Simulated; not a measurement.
Pt (fcc (Cu type)): measured values beside static-lattice DFT from the program (plane waves, PAW), each functional on its own relaxed cell.

Basis and source of the measured values:
- a, V: static lattice; 0 K; static lattice: zero-point anharmonic expansion removed; as given in Daniel Mejia-Rodriguez, S. B. Trickey, Physical review. B. (2018), arXiv:1807.09216
- B₀: static lattice; 0 K; corrected for temperature and zero-point phonon effects; as given in H. Levämäki, M. P. J. Punkkinen, K. Kokko et al., Physical Review B (2014), arXiv:1402.3671
- C11, C12, C44: 0 K or low temperature; 0 K; low-temperature values given for 0 K; zero-point effects included; as given in Changle Li, Song Lu, Levente Vitos, Scripta Materialia (2021), arXiv:2102.01972

```tsv
quantity	measured	LDA	r²SCAN
a (Å)	3.913	3.894	3.940
V (Å³/atom)	14.98	14.76	15.29
B₀ (GPa)	289	307	271
C11 (GPa)	358	384	334
C12 (GPa)	254	270	240
C44 (GPa)	77.4	91.6	72.2
```

Errors where the measurement is reduced to the static lattice: a: LDA -0.5 %, r²SCAN 0.7 %; V: LDA -1.5 %, r²SCAN 2.1 %; B₀: LDA 6.2 %, r²SCAN -6.4 %.

Where the basis is not the static lattice, differences also hold thermal and zero-point effects, which the calculations leave out.

All cells were relaxed under the symmetry of their starts (and spin orders); stability against distortions was not tested throughout. Rows with no word on spin ran without spin polarisation. Scalar-relativistic: spin–orbit coupling is off unless named, which matters more the heavier the elements.

Potentials: the earlier of the program's two PAW sets. The files were generated under PBE; for other functionals the program regenerates the frozen cores, and for LDA and PBEsol the local potential too.

The program is a plane-wave DFT code.
